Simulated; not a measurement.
HgTe (zinc blende, F-43m) is relaxed with PBE in a plane-wave PAW code. What lattice parameters of the conventional cell result?

a = 6.651 Å.

Is it a metal or does it have a gap at this level?

No gap at this level.

Measured, for comparison: a (Å) 6.460 [room temperature; as given in R. J. Cava, Huiwen Ji, M. K. Fuccillo et al., Journal of Materials Chemistry C (2013), arXiv:1302.1059] against 6.651. The calculation is for a static lattice.

The cell was relaxed with PBE under the symmetry of its start. Scalar-relativistic: spin–orbit coupling is off unless named, which matters more the heavier the elements.

Potentials: the later of the program's two PAW sets.
